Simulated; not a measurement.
In PBE (plane waves, PAW), KTaO3 in the cubic perovskite structure (Pm-3m) relaxes to a = 4.023 Å. K has 12 nearest neighbours from 2.84 Å (cuboctahedral); Ta has 6 nearest neighbours from 2.01 Å (octahedral). Against the elements it lies at -2.65 eV/atom, with no fitted shifts.

The Kohn–Sham gap is 2.17 eV (indirect). The valence maximum lies at R and the conduction minimum at Γ. Gap from PBE with spin–orbit coupling: 2.03 eV.

An equation-of-state fit gives a bulk modulus of 1890 kbar.

Measured, for comparison: gap (eV) 3.64 [indirect; temperature not stated; as given in Burak Himmetoglu, Anderson Janotti, Journal of Physics Condensed Matter (2016), arXiv:1601.06205] against 2.17 (2.03 with spin–orbit coupling); B₀ (GPa) 220 [temperature not stated; as given in S. Tinte, M. G. Stachiotti, C. O. Rodriguez et al., Physical review. B, Condensed matter (1998), arXiv:cond-mat/9809379] against 189. The calculation is for a static lattice.

Symmetry was held in the PBE relaxation. The run is not spin-polarised. The references are the lowest solids computed at this level, not always the standard phases (solids in place of the gases). Scalar-relativistic: spin–orbit coupling is off unless named, which matters more the heavier the elements.

Potentials: the earlier of the program's two PAW sets.
